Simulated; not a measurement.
InAs:
```yaml
crystal:
  lattice:
    - [0.00000, 3.09319, 3.09319]
    - [3.09319, 0.00000, 3.09319]
    - [3.09319, 3.09319, 0.00000]
  atoms:
    - { symbol: In, position: [0.00000, 0.00000, 0.00000] }
    - { symbol: As, position: [0.75000, 0.75000, 0.75000] }
```

Relaxed with PBE. Special points in fractions of this cell's reciprocal vectors: Γ (0.000, 0.000, 0.000); X (0.500, 0.000, 0.500); U (0.625, 0.250, 0.625); K (0.375, 0.375, 0.750); L (0.500, 0.500, 0.500); W (0.500, 0.250, 0.750).

List the band energies nearest the Fermi level at these points for DFT-PBE with PAW potentials.

In eV from the Fermi level; about four levels below and three above (degenerate sets whole), none deeper than 8.9 eV; points with the same levels are listed once.

```json
[
 {"k": "Γ", "below": "-0.56 -0.02 -0.02 -0.02", "above": "3.87 3.87 3.87"},
 {"k": "X", "below": "-5.56 -2.12 -2.12", "above": "1.65 2.03 8.74"},
 {"k": "U", "below": "-5.44 -2.97 -1.77", "above": "2.11 4.10 7.01"},
 {"k": "L", "below": "-5.44 -0.91 -0.91", "above": "0.80 4.63 4.63"},
 {"k": "W", "below": "-5.44 -2.69 -2.59", "above": "3.90 4.26 4.80"}
]
```

Space group F-43m (zinc blende). Symmetry was held in the PBE relaxation. The measured gap is 0.44 eV (E0, Γ; static lattice; as given in arXiv:2302.06325), which this level misses. The Fermi level of a semimetal is unsure by some 0.05 eV on such meshes. Spin–orbit coupling is left out wherever it is not named.

Potentials: the earlier of the program's two PAW sets.
